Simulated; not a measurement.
**CHPSi (triplet): correlated methods under varied settings**

Aim: run CHPSi (triplet) at one geometry under a spread of methods and options, and see what each costs and gives.

Computed with an electronic-structure code, Gaussian basis. Level: the settings change from run to run.

19 further runs of the same task are left out: 10 that didn't finish, 9 set aside as unsound or not needed. Runs told in other sessions of the task aren't counted.

**1. What is computed**

The geometry is a PBE0/def2-TZVP stationary point (not a proven minimum) of the parent state, kept for this charge and spin.

4 atoms, charge 0, spin multiplicity 3.

Atoms are counted from 1 here; the program's logs count them from 0.

Bond lengths: C1–Si2 1.772 Å, Si2–P3 2.085 Å, P3–H4 1.428 Å. Angles: C1–Si2–P3 167.5°, Si2–P3–H4 89.6°.

**2. CCSD on UHF/cc-pVDZ**

Contents of in.yaml:

```yaml
crystal:
  periodic: [false, false, false]
  atoms:
    - {symbol: C, position_ang: [0.000000, -0.088217, 2.389201]}
    - {symbol: Si, position_ang: [0.000000, 0.111019, 0.628617]}
    - {symbol: P, position_ang: [0.000000, -0.109138, -1.444848]}
    - {symbol: H, position_ang: [0.000000, 1.311548, -1.586020]}
basis:
  gaussian: {orbitals: cc-pVDZ}
magnetization: {spin_polarized: true, initial_magnetization: 2}
correlation: {method: ccsd, electrons: outside_noble_gas}
```

Command:

```
> dft run in.yaml --threads 1 --pin off --events-out ev --progress --plain --max-ram 2393MiB
```

The log of the run, shortened:

```text
Functional definition: HF
  name "HF"
  cite "Fock, Z. Phys. 61, 126 (1930) doi:10.1007/BF01340294"
  parent pbe
[...]
555 factors; integrals over basis functions are off by at most 1.3e-3 eV
[...]
mean field -18175.12265250 eV, -667.9234379389 hartree, gradient 2.6e-6 eV, S^2 2.975847; 25 other end points of the search recorded, 0 dependent functions left out
determinant -18175.12265250 eV, -667.9234379389 hartree, with singles and doubles -18183.35175337 eV, -668.2258518178 hartree
determinant -18174.87061940 eV, -667.9141758933 hartree, with singles and doubles -18183.69013632 eV, -668.2382871619 hartree
determinant -18174.82443329 eV, -667.9124785851 hartree, with singles and doubles -18183.67021551 eV, -668.2375550855 hartree
determinant -18173.79298174 eV, -667.8745734398 hartree, with singles and doubles -18182.32012656 eV, -668.1879402318 hartree
determinant -18173.72096631 eV, -667.8719269214 hartree, with singles and doubles -18182.44604814 eV, -668.1925677645 hartree
determinant -18173.39717435 eV, -667.8600277862 hartree, with singles and doubles -18182.50837423 eV, -668.1948582061 hartree
determinant -18173.16824426 eV, -667.8516147606 hartree, with singles and doubles -18181.23938571 eV, -668.1482237382 hartree
determinant -18172.63104417 eV, -667.8318730217 hartree, with singles and doubles -18180.64851773 eV, -668.1265097406 hartree
determinant -18172.62550666 eV, -667.8316695218 hartree, with singles and doubles -18180.94012082 eV, -668.1372259562 hartree
determinant -18172.49353548 eV, -667.8268196702 hartree, with singles and doubles -18180.32031306 eV, -668.1144484413 hartree
determinant -18172.35198570 eV, -667.8216178118 hartree, with singles and doubles -18181.10799869 eV, -668.1433953541 hartree
determinant -18172.06293862 eV, -667.8109955278 hartree, with singles and doubles -18180.13174495 eV, -668.1075186909 hartree
determinant -18171.77000297 eV, -667.8002303412 hartree, with singles and doubles -18180.69097038 eV, -668.1280698466 hartree
determinant -18175.12265250 eV, -667.9234379389 hartree, with singles and doubles -18183.55344208 eV, -668.2332637411 hartree
determinant -18174.87061940 eV, -667.9141758933 hartree, with singles and doubles -18183.69943599 eV, -668.2386289183 hartree
determinant -18174.82443329 eV, -667.9124785851 hartree, with singles and doubles -18183.68897911 eV, -668.2382446351 hartree
11 core orbitals not correlated: weight in the atoms' cores, before any rotation towards them, 1.000 or more for the frozen orbitals, at most 0.000 for the correlated occupied ones
reference -18174.87061940 eV, -667.9141758933 hartree; 8, 6 occupied and 36, 38 virtual orbitals, 555 factors
second order -7.51693977 eV of doubles, -0.00000000 eV of singles
cycle   1  -8.82880901 eV  change    7.6e-6 eV  update   4.1e-6
cycle   2  -8.82880227 eV  change    6.7e-6 eV  update   2.9e-6
WARN: the results are in doubt because among natural orbitals full CI differs from the method by -0.102 eV
Total energy: -18183.69942167 eV, -668.2386283922 hartree
In doubt: among natural orbitals full CI differs from the method by -0.102 eV
```

Run time: 30 s. Hardware: 1 thread of Arm Neoverse V1, shared host.

From the report: ⟨S²⟩ of the determinant 2.186 (pure triplet: 2.00); correlation -8.8288 eV; T1 0.047; largest double amplitude 0.10. The program marks this result as in doubt; its last lines say why.

**3. CISD/def2-mTZVP**

in.yaml, as its differences from that of step 2:

```diff
@@ -8,4 +8,5 @@
 basis:
-  gaussian: {orbitals: cc-pVDZ}
-magnetization: {spin_polarized: true, initial_magnetization: 2}
-correlation: {method: ccsd, electrons: outside_noble_gas}
+  gaussian: {orbitals: def2-mTZVP}
+magnetization: {spin_polarized: false, initial_magnetization: 2}
+correlation: {active_space: {ras: {orbitals: [6, 2, 47], electrons: 14, max_holes: 2, max_particles: 2}, fixed_orbitals: true}}
+scf: {lower_state_search: off}
```

The command is unchanged.

The log of the run, shortened:

```text
Functional definition: HF
  name "HF"
  cite "Fock, Z. Phys. 61, 126 (1930) doi:10.1007/BF01340294"
  parent pbe
[...]
564 factors; integrals over basis functions are off by at most 1.4e-3 eV
[...]
mean field -18174.53144809 eV, -667.9017115774 hartree, gradient 4.2e-6 eV, S^2 2.000000; 0 other end points of the search recorded, 0 dependent functions left out
reference -18174.53144809 eV, -667.9017115774 hartree; 19, 17 occupied and 47, 49 virtual orbitals, 564 factors
state -18182.17775865 eV, -668.1827083075 hartree
Total energy: -18182.17775865 eV, -668.1827083075 hartree
Checks for a lower state left out: stability, starts, cluster_reference, orbital_swaps, neighbouring_geometries, increment
```

Wall time 22 s (1 thread of Arm Neoverse V1, shared host).

From the report: 348,086 determinants.

**4. CISD/cc-pVDZ**

Contents of in.yaml:

```yaml
crystal:
  periodic: [false, false, false]
  atoms:
    - {symbol: C, position_ang: [0.000000, -0.088217, 2.389201]}
    - {symbol: Si, position_ang: [0.000000, 0.111019, 0.628617]}
    - {symbol: P, position_ang: [0.000000, -0.109138, -1.444848]}
    - {symbol: H, position_ang: [0.000000, 1.311548, -1.586020]}
basis:
  gaussian: {orbitals: cc-pVDZ}
magnetization: {spin_polarized: false, initial_magnetization: 2}
correlation: {active_space: {ras: {orbitals: [6, 2, 36], electrons: 14, max_holes: 2, max_particles: 2}, fixed_orbitals: true}}
output: {forces: true}
```

Same command.

The log of the run, shortened:

```text
Functional definition: HF
  name "HF"
  cite "Fock, Z. Phys. 61, 126 (1930) doi:10.1007/BF01340294"
  parent pbe
[...]
555 factors; integrals over basis functions are off by at most 1.3e-3 eV
[...]
mean field -18174.65408248 eV, -667.9062183080 hartree, gradient 1.4e-6 eV, S^2 2.000000; 14 other end points of the search recorded, 0 dependent functions left out
reference -18174.65408248 eV, -667.9062183080 hartree; 19, 17 occupied and 36, 38 virtual orbitals, 555 factors
state -18182.52685959 eV, -668.1955375305 hartree
[...]
Total energy: -18182.52685959 eV, -668.1955375305 hartree
Atom 0 at     0.000000    -0.088217     2.389201 Å, force    -0.000000    -0.189171     1.220812 eV/Å
Atom 1 at     0.000000     0.111019     0.628617 Å, force    -0.000000     0.354764    -1.293607 eV/Å
Atom 2 at     0.000000    -0.109138    -1.444848 Å, force     0.000000    -0.257381    -0.107822 eV/Å
Atom 3 at     0.000000     1.311548    -1.586020 Å, force    -0.000000     0.091788     0.180617 eV/Å
Dipole moment:     0.000000     0.226163    -0.352807 e Å
```

Run time: 24 s. Hardware: 1 thread of Arm Neoverse V1, shared host.

From the report: 204,058 determinants.

**5. CCSD(T) on ROHF/cc-pVDZ**

Contents of in.yaml:

```yaml
crystal:
  periodic: [false, false, false]
  atoms:
    - {symbol: C, position_ang: [0.000000, -0.088217, 2.389201]}
    - {symbol: Si, position_ang: [0.000000, 0.111019, 0.628617]}
    - {symbol: P, position_ang: [0.000000, -0.109138, -1.444848]}
    - {symbol: H, position_ang: [0.000000, 1.311548, -1.586020]}
basis:
  gaussian: {orbitals: cc-pVDZ, point_charges: [{charge: -0.50, position_ang: [4.156, 0.541, -0.522]}]}
magnetization: {spin_polarized: false, initial_magnetization: 2}
correlation: {method: ccsd_t, electrons: outside_noble_gas, diis_vectors: 4}
```

Launched as before.

The log of the run, shortened:

```text
Functional definition: HF
  name "HF"
  cite "Fock, Z. Phys. 61, 126 (1930) doi:10.1007/BF01340294"
  parent pbe
[...]
555 factors; integrals over basis functions are off by at most 1.3e-3 eV
[...]
mean field -18174.73423241 eV, -667.9091637636 hartree, gradient 1.6e-6 eV, S^2 2.000000; 14 other end points of the search recorded, 0 dependent functions left out
[...]
determinant -18174.73423241 eV, -667.9091637636 hartree, with singles and doubles -18183.71854652 eV, -668.2393312174 hartree
determinant -18173.96366535 eV, -667.8808459467 hartree, with singles and doubles -18183.15708676 eV, -668.2186979520 hartree
determinant -18173.41888007 eV, -667.8608254570 hartree, with singles and doubles -18182.70254552 eV, -668.2019938695 hartree
determinant -18173.36420628 eV, -667.8588162322 hartree, with singles and doubles -18182.32189215 eV, -668.1880051161 hartree
determinant -18172.27012172 eV, -667.8186093660 hartree, with singles and doubles -18181.22254511 eV, -668.1476048575 hartree
unrestricted determinant -18175.15491795 eV, -667.9246236723 hartree, S^2 2.9787
11 core orbitals not correlated: weight in the atoms' cores, before any rotation towards them, 1.000 or more for the frozen orbitals, at most 0.000 for the correlated occupied ones
reference -18174.73423241 eV, -667.9091637636 hartree; 8, 6 occupied and 36, 38 virtual orbitals, 555 factors
second order -7.75564335 eV of doubles, -0.06731645 eV of singles
cycle   1  -8.98815129 eV  change   -3.8e-3 eV  update   8.1e-3
[...]
cycle  18  -9.00916925 eV  change   -2.5e-6 eV  update   6.7e-6
perturbative correction -0.50678759 eV, -0.0186241004 hartree
Total energy: -18184.25018925 eV, -668.2588687274 hartree
```

It took 16 s on 1 thread of Arm Neoverse V1, shared host.

From the report: correlation -9.5160 eV; T1 0.057; largest double amplitude 0.11.

**6. BCCD/6-31G**

Contents of in.yaml:

```yaml
crystal:
  periodic: [false, false, false]
  atoms:
    - {symbol: C, position_ang: [0.000000, -0.088217, 2.389201]}
    - {symbol: Si, position_ang: [0.000000, 0.111019, 0.628617]}
    - {symbol: P, position_ang: [0.000000, -0.109138, -1.444848]}
    - {symbol: H, position_ang: [0.000000, 1.311548, -1.586020]}
basis:
  gaussian: {orbitals: 6-31G}
magnetization: {spin_polarized: true, initial_magnetization: 2}
hamiltonian: {xc: {name: PBE0}}
correlation: {method: bccd, electrons: all}
accuracy: high
scf: {lower_state_search: full}
output: {forces: true}
```

Launched as before.

The log of the run, shortened:

```text
Functional definition: PBE0
  name "PBE0"
  cite "Adamo & Barone, J. Chem. Phys. 110, 6158 (1999) doi:10.1063/1.478522"
  cite "Perdew, Burke & Ernzerhof, Phys. Rev. Lett. 77, 3865 (1996) doi:10.1103/PhysRevLett.77.3865"
  parent pbe
[...]
806 factors; integrals over basis functions are off by at most 3.7e-9 eV
[...]
mean field -18202.19863898 eV, -668.9184620891 hartree, gradient 6.5e-8 eV, S^2 2.041680; 10 other end points of the search recorded, 0 dependent functions left out
reference -18170.73150571 eV, -667.7620662708 hartree; 19, 17 occupied and 18, 20 virtual orbitals, 806 factors
second order -5.45227542 eV of doubles, -0.39763206 eV of singles
cycle   1  -5.60442456 eV  change    2.3e-1 eV  update   1.4e-1
[...]
cycle  61  -6.18086406 eV  change   -1.1e-9 eV  update   1.1e-9
WARN: the results are in doubt because among natural orbitals full CI differs from the method by -0.153 eV
[...]
Total energy: -18176.91236977 eV, -667.9892088354 hartree
Atom 0 at     0.000000    -0.088217     2.389201 Å, force    -0.000000    -0.476750    -0.651744 eV/Å
Atom 1 at     0.000000     0.111019     0.628617 Å, force     0.000000     1.203231     3.133690 eV/Å
Atom 2 at     0.000000    -0.109138    -1.444848 Å, force     0.000000    -1.498451    -2.398695 eV/Å
Atom 3 at     0.000000     1.311548    -1.586020 Å, force     0.000000     0.771969    -0.083251 eV/Å
Dipole moment:     0.000000     0.201226    -0.080422 e Å
In doubt: among natural orbitals full CI differs from the method by -0.153 eV
```

Wall time 97 s (1 thread of Arm Neoverse V1, shared host); peak memory 0.36 GiB.

From the report: ⟨S²⟩ of the determinant 2.042 (pure triplet: 2.00); correlation -6.1809 eV; largest double amplitude 0.13. Mind the lines of doubt at the end of the log.

**7. The runs in one table**

 † marks a result that the program doubts.

| level | correlated | functions | energy (eV) | time |
| --- | --- | --- | --- | --- |
| CCSD on UHF/cc-pVDZ † | outside noble gas | 55 | -18183.6994 | 30 s |
| CISD/def2-mTZVP | valence | 66 | -18182.1778 | 22 s |
| CISD/cc-pVDZ | valence | 55 | -18182.5269 | 24 s |
| CCSD(T) on ROHF/cc-pVDZ (beside a point charge) | outside noble gas | 55 | -18184.2502 | 16 s |
| BCCD/6-31G (on PBE0 orbitals) † | all | 37 | -18176.9124 | 97 s |

**8. What came out**

```
quantity                                                  value
    runs                                                      5
quickest  CCSD(T) on ROHF/cc-pVDZ (beside a point charge), 16 s
 slowest                  BCCD/6-31G (on PBE0 orbitals) †, 97 s
```

Total energies in different bases, with other cores or another treatment of relativity can't be set against each other. BCCD/6-31G (on PBE0 orbitals) † took 6 times as long as CCSD(T) on ROHF/cc-pVDZ (beside a point charge); the jobs differ in more than the method.
